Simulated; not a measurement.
**Question.** SrTiO3 (cubic perovskite, space group No. 221) is relaxed with plane-wave PAW HSE06. What lattice parameters of the conventional cell result?

**Answer.** a = 3.894 Å.

**Question.** Is it a metal or does it have a gap at this level?

**Answer.** A gap of 3.36 eV, indirect.

Measured, for comparison: gap (eV) 3.59 [indirect; static lattice, that is with the zero-point vibrations' lowering of the gap taken out, so above the gap as directly measured; as given in Anna Miglio, Véronique Brousseau-Couture, Emile Godbout et al., npj Computational Materials (2020), arXiv:2011.12765] against 3.36; a (Å) 3.890 [0 K or low temperature; 0 K; as given in D. I. Bilc, R. Orlando, R. Shaltaf et al., Physical Review B (2008), arXiv:0805.0753] against 3.894. The calculation is for a static lattice.

Space group Pm-3m (cubic perovskite). Symmetry was held in the HSE06 relaxation: real SrTiO3 is cubic at room temperature but turns slightly tetragonal on cooling, by rotations of its octahedra that this cell leaves out. No spin polarisation was allowed. The hybrid was solved on a coarse mesh, the path and, where they were found, the r²SCAN edge points; its band edges are the extreme levels among these. Scalar-relativistic: spin–orbit coupling is off unless named, which matters more the heavier the elements.

Potentials: the later of the program's two PAW sets.
